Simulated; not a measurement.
# Ladder of methods for the bulk modulus of hcp Co

Reference value: 193 GPa (measured, zero-point energy and finite temperature contributions removed, our sources range from 193 to 198; as tabulated in doi:10.1021/acs.jctc.3c00612).

Problem. Which of these levels comes closest to the reference?
A. rVV10
B. LDA
C. BLYP
D. PBEsol-D3(BJ)

Solution. C, BLYP

```
level (code)            value (GPa)  cell (Å³/atom)  error (%)
----------------------  -----------  --------------  ---------
LDA                    273           10.01        +41
BLYP                   189           11.35       -2.1
PBEsol-D3(BJ)          260           10.11        +35
rVV10                  211           11.02       +9.3
```

Once the reference is moved by up to 2.8 % (a margin picked here for doubts on the reference and the settings) and values within 1.7 % count as equal, the nearest can be BLYP (-2.1 %) or rVV10 (+9.3 %). Among them LDA (+41 %) misses by most. Within 15 %: BLYP, rVV10.

Spin-polarised runs: LDA (parallel moments), BLYP (parallel moments), PBEsol-D3(BJ) (parallel moments), rVV10 (parallel moments). Each level is taken at its own relaxed cell. The program's density-functional and Hartree–Fock values are scalar-relativistic unless marked +SOC, with PAW data made under PBE.

Differences are worked out from the printed values.
